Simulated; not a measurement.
# NaC (quartet): one geometry, many settings at distance C1–Na2 = 2.394 Å

Aim: run NaC (quartet) at one geometry under a spread of methods and options, and see what each costs and gives.

Computed with an electronic-structure code, Gaussian basis. Level: the settings change from run to run.

55 further runs of the same task are left out: 42 for a known fault of the program, 10 that didn't finish, 3 set aside as unsound or not needed. Runs told in other sessions of the task aren't counted.

## (1) The geometry

The geometry derives from a PBE0/def2-TZVP stationary point (not a proven minimum). One bond is set to the value named and the two fragments are kept rigid.

2 atoms, charge 0, spin multiplicity 4.

Atoms are counted from 1 here; the program's logs count them from 0.

Bond lengths: C1–Na2 2.394 Å.

## (2) CASSCF(3,6)/cc-pVDZ

Contents of in.yaml:

```yaml
crystal:
  periodic: [false, false, false]
  atoms:
    - {symbol: C, position_ang: [0.000000, 0.000000, 0.000000]}
    - {symbol: Na, position_ang: [0.000000, 0.000000, 2.394000]}
basis:
  gaussian: {orbitals: cc-pVDZ}
magnetization: {spin_polarized: false, initial_magnetization: 3}
correlation: {active_space: {window: {electrons: 3, orbitals: 6}, states: [{multiplicity: 4, weights: [0.5, 1]}]}}
output: {forces: true}
```

On the command line:

```console
> dft run in.yaml --threads 1 --pin off --events-out ev --progress --plain --max-ram 2393MiB
```

Standard output:

```text
Functional definition: HF
  name "HF"
  cite "Fock, Z. Phys. 61, 126 (1930) doi:10.1007/BF01340294"
  parent pbe
  exchange = exact_x
  correlation = 0
568 factors; integrals over basis functions are off by at most 1.6e-7 eV
mean field evaluation 1: about -5430.5248 eV, gradient 7.1e0 eV
mean field evaluation 2: about -5430.5346 eV, gradient 7.1e0 eV
mean field evaluation 4: about -5429.2907 eV, gradient 8.6e0 eV
mean field evaluation 8: about -5430.8748 eV, gradient 1.5e-2 eV
mean field -5430.87478840 eV, -199.5809672945 hartree, gradient 2.2e-6 eV, S^2 3.750000; 0 other end points of the search recorded, 0 dependent functions left out
reference -5430.87478840 eV, -199.5809672945 hartree; 10, 7 occupied and 22, 25 virtual orbitals, 568 factors
state -5430.89099804 eV, -199.5815629877 hartree
state -5429.20077732 eV, -199.5194485219 hartree
the calculation of the forces begins
Total energy: -5429.76418422 eV, -199.5401533438 hartree
Atom 0 at     0.000000     0.000000     0.000000 Å, force    -0.000000    -0.000000    -0.527162 eV/Å
Atom 1 at     0.000000     0.000000     2.394000 Å, force     0.000000     0.000000     0.527162 eV/Å
Dipole moment:    -0.000000    -0.000000     0.077461 e Å
```

It took 1.2 s on 1 thread of Arm Neoverse V1, shared host.

From the report: 20 determinants; active occupations (of the averaged states) 0.99, 0.99, 0.67, 0.33, 0.01, 0.01.

## (3) NEVPT2(5,4)/6-31G*

Contents of in.yaml:

```yaml
crystal:
  periodic: [false, false, false]
  atoms:
    - {symbol: C, position_ang: [0.000000, 0.000000, 0.000000]}
    - {symbol: Na, position_ang: [0.000000, 0.000000, 2.394000]}
basis:
  gaussian: {orbitals: "6-31G*"}
magnetization: {spin_polarized: false, initial_magnetization: 3}
correlation: {method: sc_nevpt2, electrons: outside_noble_gas, active_space: {window: {electrons: 5, orbitals: 4}, states: [{multiplicity: 4, weights: [1, 1, 1]}]}}
output: {forces: true}
```

Same command.

Standard output (excerpt; [...] marks lines left out):

```text
Functional definition: HF
  name "HF"
  cite "Fock, Z. Phys. 61, 126 (1930) doi:10.1007/BF01340294"
  parent pbe
[...]
524 factors; integrals over basis functions are off by at most 9.5e-8 eV
[...]
mean field -5430.33445847 eV, -199.5611105358 hartree, gradient 2.8e-6 eV, S^2 3.750000; 0 other end points of the search recorded, 0 dependent functions left out
reference -5430.33445847 eV, -199.5611105358 hartree; 10, 7 occupied and 24, 27 virtual orbitals, 524 factors
state -5430.24757432 eV, -199.5579176023 hartree
state -5422.94845480 eV, -199.2896799074 hartree
state -5422.30963303 eV, -199.2662036405 hartree
state -5430.24757432 eV, -199.5579176023 hartree; corrected -5432.16777359 eV, -199.6284836238 hartree
state -5422.94845480 eV, -199.2896799074 hartree; corrected -5425.01837886 eV, -199.3657482138 hartree
state -5422.30963303 eV, -199.2662036405 hartree; corrected -5424.20262086 eV, -199.3357696601 hartree
[...]
Total energy: -5427.12959110 eV, -199.4433338325 hartree
Atom 0 at     0.000000     0.000000     0.000000 Å, force     0.000000    -0.000000     0.388416 eV/Å
Atom 1 at     0.000000     0.000000     2.394000 Å, force    -0.000000     0.000000    -0.388416 eV/Å
Dipole moment:     0.000000     0.000000     1.504694 e Å
```

It took 0.78 s on 1 thread of Arm Neoverse V1, shared host.

From the report: 2 determinants; active occupations (of the averaged states) 1.33, 1.33, 1.33, 1.00.

## (4) FCI/6-31G

Contents of in.yaml:

```yaml
crystal:
  periodic: [false, false, false]
  atoms:
    - {symbol: C, position_ang: [0.000000, 0.000000, 0.000000]}
    - {symbol: Na, position_ang: [0.000000, 0.000000, 2.394000]}
basis:
  gaussian: {orbitals: 6-31G}
magnetization: {spin_polarized: false, initial_magnetization: 3}
correlation: {method: fci, electrons: outside_noble_gas}
output: {forces: true}
```

Launched as before.

Standard output (excerpt; [...] marks lines left out):

```text
Functional definition: HF
  name "HF"
  cite "Fock, Z. Phys. 61, 126 (1930) doi:10.1007/BF01340294"
  parent pbe
[...]
447 factors; integrals over basis functions are off by at most 2.5e-7 eV
[...]
mean field -5430.24815626 eV, -199.5579389881 hartree, gradient 3.9e-6 eV, S^2 3.750000; 0 other end points of the search recorded, 0 dependent functions left out
6 core orbitals not correlated: weight in the atoms' cores, before any rotation towards them, 1.000 or more for the frozen orbitals, at most 0.000 for the correlated occupied ones
reference -5430.24815626 eV, -199.5579389881 hartree; 4, 1 occupied and 12, 15 virtual orbitals, 447 factors
state -5431.57452951 eV, -199.6066823062 hartree
[...]
Total energy: -5431.57452951 eV, -199.6066823062 hartree
Atom 0 at     0.000000     0.000000     0.000000 Å, force    -0.000000    -0.000000     0.552290 eV/Å
Atom 1 at     0.000000     0.000000     2.394000 Å, force    -0.000000     0.000000    -0.552290 eV/Å
Dipole moment:     0.000000     0.000000     1.528068 e Å
```

It took 0.93 s on 1 thread of Arm Neoverse V1, shared host.

From the report: 7,424 determinants, symmetry A2.

## (5) FCI/STO-3G

Contents of in.yaml:

```yaml
crystal:
  periodic: [false, false, false]
  atoms:
    - {symbol: C, position_ang: [0.000000, 0.000000, 0.000000]}
    - {symbol: Na, position_ang: [0.000000, 0.000000, 2.394000]}
basis:
  gaussian: {orbitals: STO-3G, fitting: {mean_field: def2-universal-jkfit}}
magnetization: {spin_polarized: false, initial_magnetization: 3}
correlation: {method: fci, electrons: valence}
```

Same command.

Standard output:

```text
Functional definition: HF
  name "HF"
  cite "Fock, Z. Phys. 61, 126 (1930) doi:10.1007/BF01340294"
  parent pbe
  exchange = exact_x
  correlation = 0
187 factors; integrals over basis functions are off by at most 5.9e-3 eV
mean field evaluation 1: about -5360.8977 eV, gradient 1.1e1 eV
mean field evaluation 2: about -5361.3835 eV, gradient 3.9e0 eV
mean field evaluation 4: about -5361.5255 eV, gradient 5.7e-1 eV
mean field evaluation 8: about -5361.5337 eV, gradient 2.4e-6 eV
mean field -5361.53366012 eV, -197.0327278313 hartree, gradient 2.4e-6 eV, S^2 3.750000; 0 other end points of the search recorded, 0 dependent functions left out
2 core orbitals not correlated: weight in the atoms' cores, before any rotation towards them, 1.000 or more for the frozen orbitals, at most 0.000 for the correlated occupied ones
reference -5361.53366012 eV, -197.0327278313 hartree; 8, 5 occupied and 4, 7 virtual orbitals, 187 factors
state -5362.94587695 eV, -197.0846258425 hartree
Total energy: -5362.94587695 eV, -197.0846258425 hartree
```

It took 1.1 s on 1 thread of Arm Neoverse V1, shared host.

From the report: 98,496 determinants, symmetry A2.

## (6) CCSDT(Q)/B on UHF/aug-cc-pVDZ

Contents of in.yaml:

```yaml
crystal:
  periodic: [false, false, false]
  atoms:
    - {symbol: C, position_ang: [0.000000, 0.000000, 0.000000]}
    - {symbol: Na, position_ang: [0.000000, 0.000000, 2.394000]}
basis:
  gaussian: {orbitals: aug-cc-pVDZ}
magnetization: {spin_polarized: true, initial_magnetization: 3}
correlation: {method: ccsdt_q_b, electrons: outside_noble_gas}
output: {forces: true}
```

The command is unchanged.

Standard output (excerpt; [...] marks lines left out):

```text
Functional definition: HF
  name "HF"
  cite "Fock, Z. Phys. 61, 126 (1930) doi:10.1007/BF01340294"
  parent pbe
[...]
817 factors; integrals over basis functions are off by at most 1.1e-7 eV
[...]
mean field -5431.00527475 eV, -199.5857625794 hartree, gradient 1.0e-6 eV, S^2 3.755360; 2 other end points of the search recorded, 0 dependent functions left out
determinant -5431.00527475 eV, -199.5857625794 hartree, with singles and doubles -5433.61991682 eV, -199.6818489031 hartree
determinant -5429.29085898 eV, -199.5227589622 hartree, with singles and doubles -5431.39077898 eV, -199.5999295986 hartree
determinant -5427.67223373 eV, -199.4632755811 hartree, with singles and doubles -5429.76089160 eV, -199.5400323420 hartree
6 core orbitals not correlated: weight in the atoms' cores, before any rotation towards them, 1.000 or more for the frozen orbitals, at most 0.000 for the correlated occupied ones
reference -5431.00527475 eV, -199.5857625794 hartree; 4, 1 occupied and 40, 43 virtual orbitals, 817 factors
second order -2.11565930 eV of doubles, -0.00000000 eV of singles
cycle   1  -2.48290989 eV  change   -3.7e-1 eV  update   5.7e-2
[...]
cycle  20  -2.71362985 eV  change    2.8e-7 eV  update   4.7e-7
perturbative correction -0.00369362 eV, -0.0001357380 hartree
[...]
Total energy: -5433.72259821 eV, -199.6856223749 hartree
Atom 0 at     0.000000     0.000000     0.000000 Å, force     0.000000     0.000000     0.430485 eV/Å
Atom 1 at     0.000000     0.000000     2.394000 Å, force    -0.000000     0.000000    -0.430485 eV/Å
Dipole moment:     0.000000    -0.000000     1.837270 e Å
```

It took 64 s on 1 thread of Arm Neoverse V1, shared host; peak memory 0.93 GiB.

From the report: ⟨S²⟩ of the determinant 3.755 (pure quartet: 3.75); correlation -2.7173 eV; T1 0.023; largest double amplitude 0.03.

## (7) All runs side by side

```csv
level,correlated,functions,energy (eV),time
"CASSCF(3,6)/cc-pVDZ (mean of several states)",,32,-5429.7642,1.2 s
"NEVPT2(5,4)/6-31G* (mean of several states)",outside noble gas,34,-5427.1296,0.78 s
FCI/6-31G,outside noble gas,22,-5431.5745,0.93 s
FCI/STO-3G,valence,14,-5362.9459,1.1 s
CCSDT(Q)/B on UHF/aug-cc-pVDZ,outside noble gas,50,-5433.7226,64 s
```

## (8) Summary of results

| quantity | value |
| --- | --- |
| runs | 5 |
| quickest | NEVPT2(5,4)/6-31G* (mean of several states), 0.78 s |
| slowest | CCSDT(Q)/B on UHF/aug-cc-pVDZ, 64 s |

**Reading.** Total energies in different bases, with other cores or another treatment of relativity can't be set against each other. CCSDT(Q)/B on UHF/aug-cc-pVDZ took 82 times as long as NEVPT2(5,4)/6-31G* (mean of several states); the jobs differ in more than the method.
